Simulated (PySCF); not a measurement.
**CH₅N: electronic structure in real space**

Aim: take CH₅N and analyse its density (charges, bond critical points, surface potential), see where an electron leaves and enters and measure its response to a uniform field.

Computed with PySCF 2.14.0. Level: levels as typed in each script, gas phase, geometry from GFN2-xTB.

### 1 Starting geometry

SMILES `CN`, 7 atoms, charge 0, spin multiplicity 1.

Bond lengths: C1–N2 1.453 Å, C1–H3 1.090 Å, C1–H4 1.089 Å, C1–H5 1.100 Å, N2–H6 1.015 Å, N2–H7 1.015 Å. Angles: N2–C1–H3 108.6°, N2–C1–H4 108.6°, N2–C1–H5 114.4°, H3–C1–H4 108.4°, H3–C1–H5 108.3°, H4–C1–H5 108.3°, C1–N2–H6 110.2°, C1–N2–H7 110.2°, H6–N2–H7 107.6°.

As a file:

```
C     0.7030    0.0000   -0.0159
N    -0.7431   -0.0001    0.1206
H     1.0986   -0.8841    0.4833
H     1.0989    0.8832    0.4840
H     1.0620    0.0005   -1.0554
H    -1.1379   -0.8184   -0.3310
H    -1.1376    0.8190   -0.3303
```

### 2 Density, bond paths and surface potential (B3LYP/def2-svpd)

Input file input.py:

```python
import numpy as np
from pyscf import gto, scf, dft
from pyscf.scf import atom_ks, atom_hf
from scipy.linalg import block_diag

def solve(mol, dm0=None, hcore=None):
    mf = (dft.UKS if mol.spin else dft.RKS)(mol, xc='b3lyp')
    mf.grids.level = 3
    mf = mf.density_fit(auxbasis='def2-universal-jkfit')
    mf.conv_tol, mf.max_cycle = 1e-8, 80
    if hcore is not None:
        mf.get_hcore = lambda *args: hcore
    mf.kernel(dm0)
    if not mf.converged:
        mf = mf.newton().run(mf.mo_coeff, mf.mo_occ, max_cycle=30)
    assert mf.converged, 'SCF not converged'
    return mf

mol = gto.M(atom='''
C      0.70297     0.00004    -0.01586
N     -0.74311    -0.00008     0.12064
H      1.09860    -0.88406     0.48327
H      1.09890     0.88319     0.48403
H      1.06198     0.00053    -1.05538
H     -1.13793    -0.81842    -0.33099
H     -1.13764     0.81903    -0.33028
''', basis='def2-svpd', charge=0, spin=0, verbose=4)
mf = solve(mol)
mf.analyze()
# spherically averaged free atoms, for the promolecule
atm = atom_ks.get_atm_nrks(mol, xc='b3lyp')
pro = block_diag(*[(atm[a[0]][2] * atm[a[0]][3]) @ atm[a[0]][2].T for a in mol._atom])
np.savez('result.npz', e=mf.e_tot, c=mf.mo_coeff, occ=mf.mo_occ, eps=mf.mo_energy, pro=pro, dip=mf.dip_moment(verbose=0), s2=mf.spin_square()[0])
```

The run is started by

```bash
OMP_NUM_THREADS=1 python input.py
```

### 4 Removing and adding an electron (B3LYP/def2-svpd)

input.py: that of step 2 with these lines changed.

```diff
@@ -28,3 +28,12 @@
 mf = solve(mol)
-mf.analyze()
+out = dict(e0=mf.e_tot, dm0=mf.make_rdm1(), c=mf.mo_coeff, occ=mf.mo_occ, eps=mf.mo_energy)
+for name, dq, spin in [('cation', 1, 1)]:
+    ion = mol.copy().set(charge=mol.charge + dq, spin=spin).build()
+    mi = solve(ion)
+    if spin and dq > 0 and mol.nao < 130:
+        c, _, stable, _ = mi.stability(return_status=True)
+        if not stable:
+            mi = solve(ion, mi.make_rdm1(c, mi.mo_occ))
+    print(name, 'vertical energy change / eV', (mi.e_tot - mf.e_tot) * 27.211386)
+    out.update({'e_' + name: mi.e_tot, 'dm_' + name: mi.make_rdm1(), 's2_' + name: mi.spin_square()[0], 'eps_' + name: mi.mo_energy, 'occ_' + name: mi.mo_occ})
 # spherically averaged free atoms, for the promolecule
@@ -32,2 +41,2 @@
 pro = block_diag(*[(atm[a[0]][2] * atm[a[0]][3]) @ atm[a[0]][2].T for a in mol._atom])
-np.savez('result.npz', e=mf.e_tot, c=mf.mo_coeff, occ=mf.mo_occ, eps=mf.mo_energy, pro=pro, dip=mf.dip_moment(verbose=0), s2=mf.spin_square()[0])
+np.savez('result.npz', pro=pro, **out)
```

### 6 Response to an electric field (B3LYP/def2-svpd)

Input file input.py:

```python
import numpy as np
from pyscf import gto, scf, dft
from pyscf.scf import atom_ks, atom_hf
from scipy.linalg import block_diag

def solve(mol, dm0=None, hcore=None):
    mf = (dft.UKS if mol.spin else dft.RKS)(mol, xc='b3lyp')
    mf.grids.level = 3
    mf = mf.density_fit(auxbasis='def2-universal-jkfit')
    mf.conv_tol, mf.max_cycle = 1e-8, 80
    if hcore is not None:
        mf.get_hcore = lambda *args: hcore
    mf.kernel(dm0)
    if not mf.converged:
        mf = mf.newton().run(mf.mo_coeff, mf.mo_occ, max_cycle=30)
    assert mf.converged, 'SCF not converged'
    return mf

mol = gto.M(atom='''
C      0.70297     0.00004    -0.01586
N     -0.74311    -0.00008     0.12064
H      1.09860    -0.88406     0.48327
H      1.09890     0.88319     0.48403
H      1.06198     0.00053    -1.05538
H     -1.13793    -0.81842    -0.33099
H     -1.13764     0.81903    -0.33028
''', basis='def2-svpd', charge=0, spin=0, verbose=4)
field = np.array([0.004, 0.0, 0.0])  # atomic units
mol.set_common_orig(mol.atom_charges() @ mol.atom_coords() / mol.atom_charges().sum())
mf = solve(mol)
out = dict(dm0=mf.make_rdm1(), d0=mf.dip_moment(unit='AU'), e0=mf.e_tot)
for name, sign in (('p', 1), ('m', -1)):
    h = mf.get_hcore() + sign * np.einsum('x,xij->ij', field, mol.intor('int1e_r'))
    mi = solve(mol, mf.make_rdm1(), h)
    out.update({'dm' + name: mi.make_rdm1(), 'd' + name: mi.dip_moment(unit='AU'), 'e' + name: mi.e_tot})
# spherically averaged free atoms, for the promolecule
atm = atom_ks.get_atm_nrks(mol, xc='b3lyp')
pro = block_diag(*[(atm[a[0]][2] * atm[a[0]][3]) @ atm[a[0]][2].T for a in mol._atom])
np.savez('result.npz', pro=pro, **out)
```

(Steps that only read results are left out.)

What does the calculation give? Wanted: dipole moment; HOMO, LUMO; vertical ionisation energy; polarisability along the field.

The runs gave:

| quantity | value |
| --- | --- |
| dipole moment (B3LYP/def2-svpd) | 1.30 D |
| HOMO, LUMO (B3LYP/def2-svpd) | -6.60, 0.50 eV |
| vertical ionisation energy (B3LYP/def2-svpd) | 9.63 eV |
| polarisability along the field (B3LYP/def2-svpd) | 27.4 bohr³ |

**Reading.** At B3LYP/def2-svpd: The highest Hirshfeld charge is on H6 and H7 (+0.10 e), the lowest on N2 (−0.22 e). Against the measured dipole moment of CH5N, 1.31 D (NIST CCCBDB Release 22 (SRD 101), experimental dipoles), the calculated 1.30 D is off by -0.01 D. The geometry is from GFN2-xTB, and vibration is left out. The ionisation energy from two SCF runs, 9.63 eV, lies 3.0 eV above −ε(HOMO) = 6.60 eV of the same level, B3LYP/def2-svpd, since self-interaction lifts this functional's HOMO. The geometry was not optimised at these levels.

**Sources of the measured values.**

NIST CCCBDB Release 22 (SRD 101), experimental dipoles reports, for the gas of CH5N: dipole moment 1.31 D.

Cost: 3 timed runs behind this (inputs of 7 atoms) took 3.9 to 28 s of wall time each, on one thread of AMD EPYC 7R43 (Zen 3). The hosts were shared with other jobs, which can slow a run.
